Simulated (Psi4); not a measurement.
# C3H4 (propyne): PBE/def2-SVPD

Aim: the vertical singlet–triplet gap of C3H4 (propyne) at PBE/def2-SVPD, from 2 runs. 

The results are computed with Psi4 1.11.

1 further run of the same task is left out (set aside as unsound or not needed).

**Measured values to compare with.**

From NIST CCCBDB, for the gas: dipole moment 0.78 D.

The runs below are set against these values where they give the same quantity.

### Step 1. The structure to begin with

C3H4: 7 atoms, total charge 0, spin state singlet. As SMILES, `C#CC`. The coordinates come from a PBE0-D4/def2-TZVP relaxation.

Bond lengths: C1–C2 1.200 Å, C2–C3 1.449 Å, C1–H4 1.064 Å, C3–H5 1.093 Å, C3–H6 1.093 Å, C3–H7 1.093 Å. Angles: C1–C2–C3 180.0°, C2–C1–H4 180.0°, C2–C3–H5 110.9°, C2–C3–H6 110.9°, C2–C3–H7 110.9°, H5–C3–H6 108.0°, H5–C3–H7 108.0°, H6–C3–H7 108.0°.

### Step 2. The energy at PBE/def2-SVPD

Contents of job.in:

```
memory 2.2 GB

molecule geom {
  0 1
  C     -1.347190    -0.669570    -0.791960
  C     -0.396330    -0.196990    -0.233110
  C      0.752130     0.373790     0.442180
  H     -2.190260    -1.088470    -1.287720
  H      1.261230     1.096880    -0.199350
  H      0.449670     0.887820     1.357540
  H      1.470770    -0.403460     0.712420
  units angstrom
  symmetry c1
}

set basis def2-SVPD
set puream true
set e_convergence 1e-09
set d_convergence 1e-08
set scf_type pk
set dft_radial_points 99
set dft_spherical_points 590

e = energy("pbe")
```

Command:

```sh
$ psi4 -i job.in -o job.out -n 1
```

job.out:

```text
[...]
  Running in c1 symmetry.
[...]
  Nuclear repulsion =   58.945343781628985
[...]
  Multiplicity = 1
[...]
  Nalpha       = 11
  Nbeta        = 11
[...]
    Number of basis functions: 92
[...]
   @RKS iter   1:  -116.04934026031215   -1.68106e-01   8.50257e-03 DIIS/ADIIS
[...]
   @RKS iter  11:  -116.40877125628977   -2.65743e-12   1.13110e-09 DIIS
[...]
    Orbital Energies [Eh]
    ---------------------
    Doubly Occupied:
       1A     -9.920275     2A     -9.899774     3A     -9.885712
       4A     -0.704392     5A     -0.628541     6A     -0.471555
       7A     -0.409127     8A     -0.389416     9A     -0.389415
      10A     -0.238979    11A     -0.238978
[...]
  @RKS Final Energy:  -116.40877125628977
   => Energetics <=
    Nuclear Repulsion Energy =             58.9453437816289849
    One-Electron Energy =                -271.8331381957710846
    Two-Electron Energy =                 113.9761908598867421
    DFT Exchange-Correlation Energy =     -17.4971677020344174
    Empirical Dispersion Energy =           0.0000000000000000
    VV10 Nonlocal Energy =                  0.0000000000000000
    Total Energy =                       -116.4087712562897678
[...]
 Multipole Moments:
 ------------------------------------------------------------------------------------
     Multipole            Electronic (a.u.)      Nuclear  (a.u.)        Total (a.u.)
 ------------------------------------------------------------------------------------
 L = 1.  Multiply by 2.5417464519 to convert [e a0] to [Debye]
 Dipole X            :         -1.6893099            1.9502263            0.2609165
 Dipole Y            :         -0.8396350            0.9693508            0.1297159
 Dipole Z            :         -0.9932450            1.1466301            0.1533851
 Magnitude           :                                                    0.3292880
[...]
```

Wall time 14 s (1 thread of AMD EPYC 9R45 (Zen 5), shared host); peak memory 1.3 GiB.

### Step 3. The triplet

Contents of c3h4.json:

```json
{
  "schema_name": "qcschema_input",
  "schema_version": 1,
  "molecule": {
    "schema_name": "qcschema_molecule",
    "schema_version": 2,
    "symbols": ["C", "C", "C", "H", "H", "H", "H"],
    "geometry": [-2.54582014, -1.26530392, -1.4965875, -0.74895515, -0.37225715, -0.44051406, 1.42131971, 0.70636073, 0.8355991, -4.13899154, -2.05691019, -2.43343813, 2.38337928, 2.07280279, -0.3767169, 0.84975315, 1.67773665, 2.5653788, 2.77935249, -0.7624289, 1.34627869],
    "molecular_charge": 0,
    "molecular_multiplicity": 3,
    "fix_symmetry": "c1"
  },
  "driver": "energy",
  "model": {
    "method": "pbe",
    "basis": "def2-SVPD"
  },
  "keywords": {
    "reference": "uks",
    "puream": true,
    "e_convergence": 1e-09,
    "d_convergence": 1e-08,
    "scf_type": "pk",
    "dft_radial_points": 99,
    "dft_spherical_points": 590,
    "maxiter": 100
  }
}
```

Command:

```sh
$ psi4 --qcschema c3h4.json -n 1 --memory 2200MB
```

stdout:

```text
[...]
  Running in c1 symmetry.
[...]
  Nuclear repulsion =   58.945343807436508
[...]
  Multiplicity = 3
[...]
  Nalpha       = 12
  Nbeta        = 10
[...]
    Number of basis functions: 92
[...]
   @UKS iter   1:  -115.84934108987491    3.18926e-02   8.18681e-03 DIIS/ADIIS
[...]
   @UKS iter  71:  -116.19725557278940   -2.06057e-12   2.66725e-10 DIIS
[...]
   @S^2 Observed:                2.005199770E+00
[...]
    Orbital Energies [Eh]
    ---------------------
    Alpha Occupied:
       1A     -9.923835     2A     -9.915994     3A     -9.913711
       4A     -0.735545     5A     -0.656619     6A     -0.485421
       7A     -0.419489     8A     -0.401776     9A     -0.393444
      10A     -0.300307    11A     -0.268462    12A     -0.039476
    Alpha Virtual:
      13A     -0.008244    14A     -0.000478    15A      0.037412
      16A      0.059599    17A      0.088838    18A      0.093596
      19A      0.121849    20A      0.123226    21A      0.127303
      22A      0.156880    23A      0.165507    24A      0.168702
      25A      0.229554    26A      0.230478    27A      0.242117
[...]
  @UKS Final Energy:  -116.19725557278940
   => Energetics <=
    Nuclear Repulsion Energy =             58.9453438074365081
    One-Electron Energy =                -271.3251511698690592
    Two-Electron Energy =                 113.7124041060518920
    DFT Exchange-Correlation Energy =     -17.5298523164087356
    Empirical Dispersion Energy =           0.0000000000000000
    VV10 Nonlocal Energy =                  0.0000000000000000
    Total Energy =                       -116.1972555727894019
[...]
 Multipole Moments:
 ------------------------------------------------------------------------------------
     Multipole            Electronic (a.u.)      Nuclear  (a.u.)        Total (a.u.)
 ------------------------------------------------------------------------------------
 L = 1.  Multiply by 2.5417464519 to convert [e a0] to [Debye]
 Dipole X            :         -1.6775159            1.9502263            0.2727105
 Dipole Y            :         -0.8661183            0.9693508            0.1032326
 Dipole Z            :         -1.0357078            1.1466301            0.1109223
 Magnitude           :                                                    0.3119803
[...]
```

The result, in JSON:

```text
{
 "driver": "energy",
 "model": {
  "method": "pbe",
  "basis": "def2-SVPD"
 },
 "success": true,
 "return_result": -116.1972555727894,
 "properties": {
  "calcinfo_nbasis": 92,
  "calcinfo_nmo": 92,
  "calcinfo_nalpha": 12,
  "calcinfo_nbeta": 10,
  "calcinfo_natom": 7,
  "nuclear_repulsion_energy": 58.94534380743651,
  "return_energy": -116.1972555727894,
  "scf_one_electron_energy": -271.32515116986906,
  "scf_two_electron_energy": 113.71240410605189,
  "scf_xc_energy": -17.529852316408736,
  "scf_dipole_moment": [0.27271045493216217, 0.10323258061344975, 0.11092232872591179],
  "scf_total_energy": -116.1972555727894,
  "scf_iterations": 71
 }
}
```

It took 1.8 min on 1 thread of AMD EPYC 9R45 (Zen 5), shared host; peak memory 1.3 GiB.

### Step 4. Summary of results

At PBE/def2-SVPD:

```
                                        quantity          value
                           singlet: total energy  -116.40877 Eh
                          singlet: dipole moment         0.84 D
                            singlet: HOMO energy       -6.50 eV
                            singlet: LUMO energy        0.18 eV
                          singlet: HOMO–LUMO gap        6.68 eV
                           triplet: total energy  -116.19726 Eh
                          triplet: dipole moment         0.79 D
     triplet: HOMO energy (highest over α and β)       -1.07 eV
                                   triplet: ⟨S²⟩          2.005
vertical energy of the triplet above the singlet       5.756 eV
```

At this shape the triplet lies 5.76 eV (133 kcal/mol) above the singlet. At PBE/def2-SVPD: The measured dipole moment is 0.78 D (NIST CCCBDB); the computed value is 0.06 D (7 %) too high.
